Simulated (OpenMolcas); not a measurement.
# C3H6O (acetone) at HF/def2-SVP

Aim: the vertical electron affinity of C3H6O (acetone) at HF/def2-SVP, from 2 runs. 

The results are computed with OpenMolcas 26.06.

**What was measured.**

NIST CCCBDB quotes, for the gas: dipole moment 2.88 D.

The runs below are set against these values where they give the same quantity.

## Step 1: The structure to begin with

C3H6O has 10 atoms, charge 0, and is taken as a singlet. SMILES: `CC(C)=O`. Geometry: relaxed at PBE0-D4/def2-TZVP.

Bond lengths: C1–C2 1.506 Å, C2–C3 1.506 Å, C2–O4 1.206 Å, C1–H5 1.093 Å, C1–H6 1.094 Å, C1–H7 1.088 Å, C3–H8 1.094 Å, C3–H9 1.088 Å, C3–H10 1.093 Å. Some angles: C1–C2–C3 116.4°, C1–C2–O4 121.8°, C3–C2–O4 121.8°, C2–C1–H5 110.6°, C2–C1–H6 109.7°, C2–C1–H7 110.1°, C2–C3–H8 109.7°, C2–C3–H9 110.1°, C2–C3–H10 110.6°, H5–C1–H6 106.8°.

## Step 2: Energy and gradient at HF/def2-SVP

job.inp

```
&GATEWAY
BasLib=$CurrDir
Coord
10
angstrom
C       -0.763500       0.843700      -0.605500
C        0.498000       0.046700      -0.400600
C        0.525100      -0.866200       0.797100
O        1.435000       0.134800      -1.154100
H       -1.637300       0.186500      -0.611300
H       -0.898500       1.540800       0.227000
H       -0.707800       1.399400      -1.539600
H       -0.233900      -1.646100       0.683600
H        1.506700      -1.325600       0.895800
H        0.276100      -0.314000       1.707400
Basis=def2-SVP
Group=NoSym
&SEWARD
&SCF
PrOrbitals=0
&ALASKA
```

The basis set def2-SVP is read from a file made from the Basis Set Exchange's data (not shown).

Command:

```bash
export MOLCAS_MEM=1860
pymolcas job.inp > job.log
```

What it wrote:

```text
--- Start Module: gateway ---

                                              &GATEWAY

                       available to each process: 1.9 GB of memory, 1 thread

 Basis Set     1 Label: C.DEF2-SVP
 Basis set is read from library:.
 basistype.tbl is not found

 Basis Set     2 Label: O.DEF2-SVP
 Basis set is read from library:.
 basistype.tbl is not found

 Basis Set     3 Label: H.DEF2-SVP
 Basis set is read from library:.
 basistype.tbl is not found

++    Symmetry information:
      ---------------------

                    Character Table for C1

                             E
                    a        1  x, y, xy, Rz, z, xz, Ry, yz, Rx, I
--

++    Basis set information:
      ----------------------

      Basis set label: C.DEF2-SVP.........

      Electronic valence basis set:
      ------------------
      Associated Effective Charge   6.000000 au
      Associated Actual Charge      6.000000 au
      Nuclear Model: Point charge

      Shell  nPrim  nBasis  Cartesian Spherical Contaminant
         s       7       3        X
         p       4       2        X
         d       1       1                 X

      Basis set label: O.DEF2-SVP.........

      Electronic valence basis set:
      ------------------
      Associated Effective Charge   8.000000 au
      Associated Actual Charge      8.000000 au
      Nuclear Model: Point charge

      Shell  nPrim  nBasis  Cartesian Spherical Contaminant
         s       7       3        X
         p       4       2        X
         d       1       1                 X

      Basis set label: H.DEF2-SVP.........

      Electronic valence basis set:
      ------------------
      Associated Effective Charge   1.000000 au
      Associated Actual Charge      1.000000 au
      Nuclear Model: Point charge

      Shell  nPrim  nBasis  Cartesian Spherical Contaminant
         s       4       2        X
         p       1       1        X
--

++    Molecular structure info:
      -------------------------

                    ************************************************
                    **** Cartesian Coordinates / bohr, angstrom ****
                    ************************************************

     Center  Label                x              y              z                     x              y              z
        1      C1              -1.442806       1.594362      -1.144229             -0.763500       0.843700      -0.605500
        2      C2               0.941084       0.088250      -0.757024              0.498000       0.046700      -0.400600
        3      C3               0.992295      -1.636881       1.506301              0.525100      -0.866200       0.797100
        4      O4               2.711757       0.254735      -2.180933              1.435000       0.134800      -1.154100
        5      H5              -3.094049       0.352434      -1.155190             -1.637300       0.186500      -0.611300
        6      H6              -1.697919       2.911690       0.428968             -0.898500       1.540800       0.227000
        7      H7              -1.337548       2.644483      -2.909422             -0.707800       1.399400      -1.539600
        8      H8              -0.442007      -3.110678       1.291817             -0.233900      -1.646100       0.683600
        9      H9               2.847250      -2.505021       1.692817              1.506700      -1.325600       0.895800
       10      H10              0.521753      -0.593374       3.226518              0.276100      -0.314000       1.707400

                    ***************************************
                    *    InterNuclear Distances / bohr    *
                    ***************************************

               1 C1            2 C2            3 C3            4 O4            5 H5            6 H6
    1 C1       0.000000
    2 C2       2.846266        0.000000
    3 C3       4.836937        2.846285        0.000000
    4 O4       4.486619        2.278271        4.486697        0.000000
    5 H5       2.066182        4.063326        5.266793        5.896531        0.000000
    6 H6       2.067700        4.042614        5.393273        5.772022        3.317910        0.000000
    7 H7       2.056633        4.044664        6.576994        4.757989        3.378774        3.368400
    8 H8       5.391968        4.042751        2.067681        5.773407        5.001431        6.212145
    9 H9       6.577108        4.044780        2.056530        4.758208        7.181589        7.183080
   10 H10      5.267743        4.063134        2.066268        5.895416        5.759162        5.003869

               7 H7            8 H8            9 H9           10 H10
    7 H7       0.000000
    8 H8       7.181524        0.000000
    9 H9       8.075304        3.368506        0.000000
   10 H10      7.182652        3.317940        3.378546        0.000000

                    *******************************************
                    *    InterNuclear Distances / angstrom    *
                    *******************************************

               1 C1            2 C2            3 C3            4 O4            5 H5            6 H6
    1 C1       0.000000
    2 C2       1.506179        0.000000
    3 C3       2.559597        1.506189        0.000000
    4 O4       2.374216        1.205609        2.374258        0.000000
    5 H5       1.093376        2.150220        2.787067        3.120310        0.000000
    6 H6       1.094180        2.139259        2.853997        3.054422        1.755762        0.000000
    7 H7       1.088323        2.140344        3.480395        2.517820        1.787970        1.782480
    8 H8       2.853307        2.139331        1.094170        3.055155        2.646643        3.287325
    9 H9       3.480456        2.140406        1.088269        2.517935        3.800333        3.801122
   10 H10      2.787570        2.150118        1.093422        3.119720        3.047617        2.647934

               7 H7            8 H8            9 H9           10 H10
    7 H7       0.000000
    8 H8       3.800299        0.000000
    9 H9       4.273267        1.782537        0.000000
   10 H10      3.800896        1.755778        1.787849        0.000000

                    **************************************
                    *    Valence Bond Angles / degree    *
                    **************************************
                          Atom centers                 Phi
                      2 C2       1 C1       5 H5       110.61
                      2 C2       1 C1       6 H6       109.69
                      2 C2       1 C1       7 H7       110.13
                      5 H5       1 C1       6 H6       106.76
                      5 H5       1 C1       7 H7       110.08
                      6 H6       1 C1       7 H7       109.51
                      1 C1       2 C2       3 C3       116.36
                      1 C1       2 C2       4 O4       121.82
                      3 C3       2 C2       4 O4       121.82
                      2 C2       3 C3       8 H8       109.70
                      2 C2       3 C3       9 H9       110.13
                      2 C2       3 C3      10 H10      110.60
                      8 H8       3 C3       9 H9       109.52
                      8 H8       3 C3      10 H10      106.76
                      9 H9       3 C3      10 H10      110.07

           ***************************************************************
           *              Valence Dihedral Angles / degree               *
           ***************************************************************
                    Atom centers                       Phi1     Phi2     Theta
           3 C3       2 C2       1 C1       5 H5        116.36   110.61   -53.23
           3 C3       2 C2       1 C1       6 H6        116.36   109.69    64.27
           3 C3       2 C2       1 C1       7 H7        116.36   110.13  -175.13
           4 O4       2 C2       1 C1       5 H5        121.82   110.61   126.77
           4 O4       2 C2       1 C1       6 H6        121.82   109.69  -115.72
           4 O4       2 C2       1 C1       7 H7        121.82   110.13     4.88
           1 C1       2 C2       3 C3       8 H8        116.36   109.70    64.17
           1 C1       2 C2       3 C3       9 H9        116.36   110.13  -175.21
           1 C1       2 C2       3 C3      10 H10       116.36   110.60   -53.33
           4 O4       2 C2       3 C3       8 H8        121.82   109.70  -115.84
           4 O4       2 C2       3 C3       9 H9        121.82   110.13     4.78
           4 O4       2 C2       3 C3      10 H10       121.82   110.60   126.66
--

            Nuclear Potential Energy            119.91871357 au

--- Stop Module: gateway /rc=_RC_ALL_IS_WELL_ ---

--- Start Module: seward ---

                                              &SEWARD

                       available to each process: 1.9 GB of memory, 1 thread

               SEWARD will generate:
                  Multipole Moment integrals up to order  2
                  Kinetic Energy integrals
                  Nuclear Attraction integrals (point charge)
                  One-Electron Hamiltonian integrals
                  Velocity integrals
                  Orbital angular momentum around (  0.7931   0.0744  -0.6379 )
                  Velocity quadrupole around (  0.7931   0.0744  -0.6379 )
                  Two-Electron Repulsion integrals

                   Integrals are discarded if absolute value <: 1.00E-14
                   Integral cutoff threshold is set to       <: 1.00E-16

            Nuclear Potential Energy            119.91871357 au

      Basis set specifications :
      Symmetry species         a
      Basis functions           86

--- Stop Module: seward /rc=_RC_ALL_IS_WELL_ ---
--- Module seward spent 2 seconds ---

--- Start Module: scf ---

                                                &SCF

                       available to each process: 1.9 GB of memory, 1 thread

++    Input section:
      --------------

      Header of the integral files:

      Cartesian coordinates in angstrom:
      -----------------------------------------------------
      No.  Label        X            Y            Z
      -----------------------------------------------------
       1   C1        -0.76350000   0.84370000  -0.60550000
       2   C2         0.49800000   0.04670000  -0.40060000
       3   C3         0.52510000  -0.86620000   0.79710000
       4   O4         1.43500000   0.13480000  -1.15410000
       5   H5        -1.63730000   0.18650000  -0.61130000
       6   H6        -0.89850000   1.54080000   0.22700000
       7   H7        -0.70780000   1.39940000  -1.53960000
       8   H8        -0.23390000  -1.64610000   0.68360000
       9   H9         1.50670000  -1.32560000   0.89580000
      10   H10        0.27610000  -0.31400000   1.70740000
      -----------------------------------------------------
      Nuclear repulsion energy =  119.91871357
--

++    Orbital specifications:
      -----------------------

      Symmetry species               1
                                     a
      Frozen orbitals                0
      Occupied orbitals             16
      Secondary orbitals            70
      Deleted orbitals               0
      Total number of orbitals      86
      Number of basis functions     86
--

      Molecular charge                           0.000

++    Optimization specifications:
      ----------------------------

      SCF Algorithm: Conventional
      Minimized density differences are used
      Number of density matrices in core                 5
      Maximum number of NDDO SCF iterations            400
      Maximum number of HF SCF iterations              400
      Threshold for SCF energy change             1.00E-09
      Threshold for density matrix                1.00E-04
      Threshold for Fock matrix                   1.50E-04
      Threshold for linear dependence             1.00E-09
      Threshold at which DIIS is turned on        1.50E-01
      Maximum depth in the DIIS procedure                5
      Maximum depth in the BFGS Hessian update          30
      Threshold at which QNR/C2DIIS is turned on  7.50E-02
      Threshold for Norm(delta) (QNR/C2DIIS)      1.00E-03
      All orbitals punched on: SCFORB
--

      Input vectors read from INPORB
      Orbital file label: *Guess orbitals

++ Convergence information
                                   SCF        iterations: Energy and convergence statistics

Iter     Tot. SCF        One-elec.       Two-elec.     Energy      Max Dij or  Max Fij      DNorm      TNorm      AccCon     Time
         Energy          Energy          Energy        Change      Delta Norm                                                in Sec.
   1  -191.263886700  -494.129199246   182.946598972   0.00E+00    5.88E-01*   1.82E-01*    6.23E+00   1.16E+02   None         0.
   2  -191.617030511  -498.336119492   186.800375407  -3.53E-01*   4.37E-01*   1.60E-01*    2.80E+00   1.18E+02   EDIIS        0.
   3  -191.705654952  -497.520670385   185.896301858  -8.86E-02*   8.42E-02*   7.44E-02*    9.45E-01   1.17E+02   EDIIS        0.
   4  -191.813931495  -497.459608038   185.726962968  -1.08E-01*   1.31E-02*   1.21E-02*    2.61E-01   1.18E+02   c2DIIS       0.
   5  -191.818570373  -497.674366198   185.937082251  -4.64E-03*   6.16E-03*   2.69E-03*    8.80E-02   1.18E+02   QNRc2DIIS    0.
   6  -191.818660684  -497.603833729   185.866459470  -9.03E-05*   3.43E-03*   1.04E-03*    1.95E-02   1.18E+02   QNRc2DIIS    0.
   7  -191.818677174  -497.621186220   185.883795472  -1.65E-05*   7.19E-04    2.43E-04*    3.68E-03   1.18E+02   QNRc2DIIS    0.
   8  -191.818678140  -497.629891027   185.892499312  -9.67E-07*   2.11E-04    8.15E-05     3.79E-04   1.18E+02   QNRc2DIIS    0.
   9  -191.818678300  -497.626421956   185.889030082  -1.59E-07*   5.02E-05    1.20E-05     2.05E-04   1.18E+02   QNRc2DIIS    0.
  10  -191.818678304  -497.626425921   185.889034042  -4.14E-09*   2.14E-05    4.50E-06     8.73E-05   1.18E+02   QNRc2DIIS    0.
  11  -191.818678304  -497.626452587   185.889060708  -3.41E-10    7.37E-06    1.84E-06     5.35E-05   1.18E+02   QNRc2DIIS    0.

       Convergence after  11 Iterations
--

 *****************************************************************************************************************************
 *                                             SCF/KS-DFT Program, Final results                                             *
 *                                                       Final Results                                                       *
 *****************************************************************************************************************************

::    Total SCF energy                               -191.8186783040
      One-electron energy                            -497.6264525871
      Two-electron energy                             185.8890607082
      Nuclear repulsion energy                        119.9187135748
      Kinetic energy (interpolated)                   191.0347019926
      Virial theorem                                    1.0041038424
      Total spin, S(S+1)                                0.0000000000
      Total spin, S                                     0.0000000000
      Max non-diagonal density matrix element           0.0000098146
      Max non-diagonal Fock matrix element              0.0000011760

      No orbitals printed

++    Molecular charges:
      ------------------

      Mulliken charges per centre
      ---------------------------

                C1      C2      C3      O4      H5      H6      H7      H8      H9      H10
      Total    6.0522  5.8718  6.0522  8.3639  0.9508  0.9451  0.9341  0.9452  0.9341  0.9507

      N-E     -0.0522  0.1282 -0.0522 -0.3639  0.0492  0.0549  0.0659  0.0548  0.0659  0.0493

      Total electronic charge=   32.000000

      Total            charge=   -0.000000
--

++    Molecular properties:
      ---------------------

      Charge (e):
                      =   -0.0000
      Dipole Moment (debye):
      Origin of the operator (angstrom)=    0.4197    0.0394   -0.3376
                   X= -2.5506E+00               Y= -2.3942E-01               Z=  2.0515E+00           Total=  3.2820E+00
      Quadrupole Moment (debye*angstrom):
      Origin of the operator (angstrom)=    0.4197    0.0394   -0.3376
                  XX= -2.6900E+01              XY= -4.1150E-01              XZ=  2.3074E+00              YY= -2.4027E+01
                  YZ=  4.5702E-02              ZZ= -2.5919E+01
      In traceless form (debye*angstrom)
                  XX= -1.9270E+00              XY= -6.1725E-01              XZ=  3.4611E+00              YY=  2.3826E+00
                  YZ=  6.8553E-02              ZZ= -4.5563E-01
--

--- Stop Module: scf /rc=_RC_ALL_IS_WELL_ ---
--- Module scf spent 2 seconds ---

--- Start Module: alaska ---

                                              &ALASKA

                       available to each process: 1.9 GB of memory, 1 thread

                     Threshold for contributions to the gradient: 1.000E-07

                    ********************************************
                    * Symmetry Adapted Cartesian Displacements *
                    ********************************************

           Irreducible representation : a
           Basis function(s) of irrep: x, y, xy, Rz, z, xz, Ry, yz, Rx, I

 Basis Label        Type   Center Phase
   1   C1           x         1     1
   2   C1           y         1     1
   3   C1           z         1     1
   4   C2           x         2     1
   5   C2           y         2     1
   6   C2           z         2     1
   7   C3           x         3     1
   8   C3           y         3     1
   9   C3           z         3     1
  10   O4           x         4     1
  11   O4           y         4     1
  12   O4           z         4     1
  13   H5           x         5     1
  14   H5           y         5     1
  15   H5           z         5     1
  16   H6           x         6     1
  17   H6           y         6     1
  18   H6           z         6     1
  19   H7           x         7     1
  20   H7           y         7     1
  21   H7           z         7     1
  22   H8           x         8     1
  23   H8           y         8     1
  24   H8           z         8     1
  25   H9           x         9     1
  26   H9           y         9     1
  27   H9           z         9     1
  28   H10          x        10     1
  29   H10          y        10     1
  30   H10          z        10     1

                     No automatic utilization of translational and rotational invariance of the energy is employed.

 Conventional ERI gradients!

 **************************************************
 *              Molecular gradients               *
 **************************************************

  Irreducible representation: a
 ------------------------------------------------------------------------------------------
                              X                       Y                       Z
 ------------------------------------------------------------------------------------------
  C1                2.57901527377058E-03   -1.95002640179442E-03   -9.37392660282921E-06
  C2               -2.56718976235772E-02   -2.40935994136438E-03    2.06323105233022E-02
  C3                3.66853841053838E-04    2.17688575461983E-03   -2.34830124799590E-03
  O4                2.58852329921435E-02    2.43854274309396E-03   -2.08159413202136E-02
  H5               -1.03240233158308E-03   -4.88021649853065E-04    8.03674892026318E-04
  H6               -5.84631756667009E-04    2.55457380286206E-04    1.19024670676815E-03
  H7                9.96085347326203E-05    4.99236542839121E-04   -6.35754394308297E-04
  H8               -1.25560957183124E-03   -4.19524097444057E-04    2.83129495768177E-04
  H9                6.59483550237816E-04   -4.07725398337666E-04    6.39264499446845E-06
  H10              -1.04565290826697E-03    3.04535067964684E-04    8.93616626304716E-04
 ------------------------------------------------------------------------------------------

--- Stop Module: alaska /rc=_RC_ALL_IS_WELL_ ---
--- Module alaska spent 1 second ---

.##################.
.# Happy landing! #.
.##################.

    Timing: Wall=6.77 User=5.77 System=0.99
```

It took 7.2 s on 1 thread of Arm Neoverse V1, shared host; peak memory 0.47 GiB.

(Continued in part 2 of 2.)
